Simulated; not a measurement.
# Al2H (doublet): one geometry, many settings at distance Al1–H3 = 1.311 Å

Aim: run Al2H (doublet) at one geometry under a spread of methods and options, and see what each costs and gives.

Program: an electronic-structure code, Gaussian basis. Level of theory: the settings change from run to run. These are calculated values, not measurements.

22 further runs of the same task are left out: 17 that didn't finish, 5 set aside as unsound or not needed.

### 1 The geometry

The geometry derives from a PBE0/def2-TZVP stationary point (not a proven minimum). One bond is set to the value named and the two fragments are kept rigid.

3 atoms, charge 0, spin multiplicity 2.

Atoms are counted from 1 here; the program's logs count them from 0.

Bond lengths: Al1–Al2 2.677 Å, Al1–H3 1.311 Å. Angles: Al2–Al1–H3 180.0°.

As a file:

```xyz
3
charge 0, multiplicity 2
Al    0.0000    0.0000    0.4553
Al    0.0000    0.0000   -2.2216
H     0.0000    0.0000    1.7663
```

### 2 HF/def2-mTZVP

in.yaml reads:

```yaml
crystal:
  periodic: [false, false, false]
  atoms:
    - {symbol: Al, position_ang: [0.000000, 0.000000, 0.455313]}
    - {symbol: Al, position_ang: [0.000000, 0.000000, -2.221625]}
    - {symbol: H, position_ang: [0.000000, 0.000000, 1.766313]}
basis:
  gaussian: {orbitals: def2-mTZVP}
magnetization: {spin_polarized: true, initial_magnetization: 1}
hamiltonian: {xc: hf}
output: {orbitals: {seedname: orbitals}}
```

Run with:

```sh
dft run in.yaml --threads 1 --pin off --events-out ev --progress --plain --max-ram 2393MiB
```

Standard output:

```text
Functional definition: HF
  name "HF"
  cite "Fock, Z. Phys. 61, 126 (1930) doi:10.1007/BF01340294"
  parent pbe
  exchange = exact_x
  correlation = 0
421 factors; integrals over basis functions are off by at most 5.5e-4 eV
mean field evaluation 1: about -13178.1130 eV, gradient 5.6e0 eV
mean field evaluation 2: about -13178.1986 eV, gradient 5.8e0 eV
mean field evaluation 4: about -13178.7197 eV, gradient 5.8e-1 eV
mean field evaluation 8: about -13178.7395 eV, gradient 2.6e-1 eV
mean field evaluation 16: about -13178.7726 eV, gradient 2.6e-1 eV
mean field evaluation 32: about -13178.7505 eV, gradient 3.7e-2 eV
mean field evaluation 64: about -13178.5033 eV, gradient 1.7e0 eV
mean field evaluation 96: about -13178.6783 eV, gradient 7.6e-1 eV
mean field evaluation 128: about -13176.2255 eV, gradient 2.7e0 eV
mean field evaluation 160: about -13178.7506 eV, gradient 1.3e-2 eV
mean field evaluation 192: about -13178.7333 eV, gradient 3.4e-1 eV
mean field evaluation 224: about -13178.7506 eV, gradient 6.3e-6 eV
mean field -13178.77939168 eV, -484.3112097468 hartree, gradient 2.8e-5 eV, S^2 1.049957; 3 other end points of the search recorded, 0 dependent functions left out
reference -13178.77939168 eV, -484.3112097468 hartree; 14, 13 occupied and 33, 34 virtual orbitals, 421 factors
Total energy: -13178.77939168 eV, -484.3112097468 hartree
```

Run time: 1.2 s. Hardware: 1 thread of Arm Neoverse V1, shared host.

From the report: ⟨S²⟩ of the determinant 1.050 (pure doublet: 0.75).

### 3 CCSD(T) on ROHF/def2-SVP

in.yaml reads:

```yaml
crystal:
  periodic: [false, false, false]
  atoms:
    - {symbol: Al, position_ang: [0.000000, 0.000000, 0.455313]}
    - {symbol: Al, position_ang: [0.000000, 0.000000, -2.221625]}
    - {symbol: H, position_ang: [0.000000, 0.000000, 1.766313]}
basis:
  gaussian: {orbitals: def2-SVP}
magnetization: {spin_polarized: false, initial_magnetization: 1}
correlation: {method: ccsd_t, electrons: valence}
accuracy: high
scf: {lower_state_search: light}
```

Launched as before.

Standard output, shortened:

```text
Functional definition: HF
  name "HF"
  cite "Fock, Z. Phys. 61, 126 (1930) doi:10.1007/BF01340294"
  parent pbe
[...]
675 factors; integrals over basis functions are off by at most 3.5e-9 eV
[...]
mean field -13174.33043137 eV, -484.1477134709 hartree, gradient 3.4e-8 eV, S^2 0.750000; 7 other end points of the search recorded, 0 dependent functions left out
[...]
determinant -13174.33043137 eV, -484.1477134709 hartree, with singles and doubles -13177.71094292 eV, -484.2719449789 hartree
determinant -13172.50830322 eV, -484.0807514966 hartree, with singles and doubles -13176.05480581 eV, -484.2110830629 hartree
determinant -13171.87979681 eV, -484.0576543118 hartree, with singles and doubles -13175.52752288 eV, -484.1917057727 hartree
determinant -13171.32641387 eV, -484.0373178642 hartree, with singles and doubles -13175.04587100 eV, -484.1740053924 hartree
10 core orbitals not correlated: weight in the atoms' cores, before any rotation towards them, 1.000 or more for the frozen orbitals, at most 0.000 for the correlated occupied ones
reference -13174.33043137 eV, -484.1477134709 hartree; 4, 3 occupied and 27, 28 virtual orbitals, 675 factors
second order -2.50627662 eV of doubles, -0.02664666 eV of singles
cycle   1  -3.38031705 eV  change    1.9e-4 eV  update   1.1e-3
[...]
cycle  21  -3.38030582 eV  change  -4.5e-10 eV  update  8.6e-10
perturbative correction -0.11161393 eV, -0.0041017361 hartree
Total energy: -13177.82235111 eV, -484.2760391545 hartree
```

Wall time 2.6 s (1 thread of Arm Neoverse V1, shared host).

From the report: correlation -3.4919 eV; T1 0.024; largest double amplitude 0.08.

### 4 BCCD on UHF/STO-3G

in.yaml reads:

```yaml
crystal:
  periodic: [false, false, false]
  atoms:
    - {symbol: Al, position_ang: [0.000000, 0.000000, 0.455313]}
    - {symbol: Al, position_ang: [0.000000, 0.000000, -2.221625]}
    - {symbol: H, position_ang: [0.000000, 0.000000, 1.766313]}
basis:
  gaussian: {orbitals: STO-3G}
magnetization: {spin_polarized: true, initial_magnetization: 1}
correlation: {method: bccd, electrons: outside_noble_gas}
accuracy: high
scf: {lower_state_search: off}
output: {forces: true}
```

Launched as before.

Standard output, shortened:

```text
Functional definition: HF
  name "HF"
  cite "Fock, Z. Phys. 61, 126 (1930) doi:10.1007/BF01340294"
  parent pbe
[...]
309 factors; integrals over basis functions are off by at most 2.2e-9 eV
[...]
mean field -13016.48541242 eV, -478.3470160159 hartree, gradient 1.9e-8 eV, S^2 0.751156; 0 other end points of the search recorded, 0 dependent functions left out
10 core orbitals not correlated: weight in the atoms' cores, before any rotation towards them, 0.999 or more for the frozen orbitals, at most 0.000 for the correlated occupied ones
reference -13016.48541242 eV, -478.3470160159 hartree; 4, 3 occupied and 5, 6 virtual orbitals, 309 factors
second order -1.19229326 eV of doubles, -0.00000000 eV of singles
cycle   1  -1.61663087 eV  change   -4.6e-1 eV  update   8.7e-2
[...]
cycle  28  -2.07183741 eV  change  -1.8e-10 eV  update  4.5e-10
WARN: these amplitudes may be one of several solutions (largest doubles amplitude 0.15, level shift 0.49 eV)
[...]
Total energy: -13018.55724983 eV, -478.4231546363 hartree
Atom 0 at     0.000000     0.000000     0.455313 Å, force    -0.000000    -0.000000    -9.570276 eV/Å
Atom 1 at     0.000000     0.000000    -2.221625 Å, force     0.000000     0.000000     2.344646 eV/Å
Atom 2 at     0.000000     0.000000     1.766313 Å, force     0.000000    -0.000000     7.225630 eV/Å
Dipole moment:     0.000000    -0.000000    -0.212043 e Å
Checks for a lower state left out: starts, cluster_reference, orbital_swaps, neighbouring_geometries, increment
```

It took 0.48 s on 1 thread of Arm Neoverse V1, shared host.

From the report: ⟨S²⟩ of the determinant 0.751 (pure doublet: 0.75); correlation -2.0718 eV; largest double amplitude 0.15. The report flags that the cluster equations may have other roots.

### 5 CCSD on ROHF/def2-mTZVP

in.yaml reads:

```yaml
crystal:
  periodic: [false, false, false]
  atoms:
    - {symbol: Al, position_ang: [0.000000, 0.000000, 0.455313]}
    - {symbol: Al, position_ang: [0.000000, 0.000000, -2.221625]}
    - {symbol: H, position_ang: [0.000000, 0.000000, 1.766313]}
basis:
  gaussian: {orbitals: def2-mTZVP}
magnetization: {spin_polarized: false, initial_magnetization: 1}
correlation: {method: ccsd, electrons: outside_noble_gas}
```

The command is unchanged.

Standard output, shortened:

```text
Functional definition: HF
  name "HF"
  cite "Fock, Z. Phys. 61, 126 (1930) doi:10.1007/BF01340294"
  parent pbe
[...]
421 factors; integrals over basis functions are off by at most 5.5e-4 eV
[...]
mean field -13178.70117418 eV, -484.3083353065 hartree, gradient 6.0e-6 eV, S^2 0.750000; 7 other end points of the search recorded, 0 dependent functions left out
[...]
determinant -13178.70117418 eV, -484.3083353065 hartree, with singles and doubles -13181.52158201 eV, -484.4119833826 hartree
determinant -13176.83835906 eV, -484.2398781137 hartree, with singles and doubles -13179.89500298 eV, -484.3522077059 hartree
determinant -13176.35108741 eV, -484.2219712109 hartree, with singles and doubles -13179.41535566 eV, -484.3345809920 hartree
determinant -13175.77232676 eV, -484.2007021491 hartree, with singles and doubles -13178.93889835 eV, -484.3170715088 hartree
10 core orbitals not correlated: weight in the atoms' cores, before any rotation towards them, 1.000 or more for the frozen orbitals, at most 0.000 for the correlated occupied ones
reference -13178.70117418 eV, -484.3083353065 hartree; 4, 3 occupied and 33, 34 virtual orbitals, 421 factors
second order -2.04864533 eV of doubles, -0.01955810 eV of singles
cycle   1  -2.79425972 eV  change   -6.5e-2 eV  update   1.8e-2
[...]
cycle  10  -2.80680940 eV  change   -1.5e-7 eV  update   7.7e-6
Total energy: -13181.50798358 eV, -484.4114836496 hartree
```

Wall time 2.3 s (1 thread of Arm Neoverse V1, shared host).

From the report: correlation -2.8068 eV; T1 0.024; largest double amplitude 0.08.

### 6 All runs side by side

 † marks a result that the program doubts.

| level | correlated | functions | energy (eV) | time |
| --- | --- | --- | --- | --- |
| HF/def2-mTZVP |  | 47 | -13178.7794 | 1.2 s |
| CCSD(T) on ROHF/def2-SVP | valence | 41 | -13177.8224 | 2.6 s |
| BCCD on UHF/STO-3G † | outside noble gas | 19 | -13018.5572 | 0.48 s |
| CCSD on ROHF/def2-mTZVP | outside noble gas | 47 | -13181.5080 | 2.3 s |

### 7 Results

| quantity | value |
| --- | --- |
| runs | 4 |
| quickest | BCCD on UHF/STO-3G †, 0.48 s |
| slowest | CCSD(T) on ROHF/def2-SVP, 2.6 s |

In words: Total energies in different bases, with other cores or another treatment of relativity can't be set against each other. CCSD(T) on ROHF/def2-SVP took 6 times as long as BCCD on UHF/STO-3G †; the jobs differ in more than the method.
